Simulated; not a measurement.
# How well does each level of theory give the Voigt–Reuss–Hill shear modulus of wurtzite ZnO?

Reference value: 46.3 GPa (measured, temperature not stated, not corrected to a static lattice, Hill average of measured single-crystal constants; as tabulated in Oses et al. (2018), arXiv:1811.08464).

### Question
Put these levels in order of the Voigt–Reuss–Hill shear modulus that they give for wurtzite ZnO, smallest first: B3LYP (VWN-RPA form), BLYP, PBEsol.

### Answer
PBEsol (40.4 GPa), BLYP (45.3 GPa), B3LYP (VWN-RPA form) (50.0 GPa)

Unless a cell is named, each level is at its own relaxed cell (BLYP 12.73, PBEsol 11.78, B3LYP (VWN-RPA form) 12.26 Å³/atom).

Differences against the reference: BLYP -2.2 %, PBEsol -12.7 %, B3LYP (VWN-RPA form) +8.0 %.

The measured value isn't corrected to a static lattice, so vibrations enter the comparison. A static lattice is as a rule stiffer than a warm one, by over a tenth in soft solids.  Each level is taken at its own relaxed cell. K meshes differ between the levels. The program's density-functional and Hartree–Fock values are scalar-relativistic unless marked +SOC, with PAW data made under PBE.

Differences are worked out from the printed values.
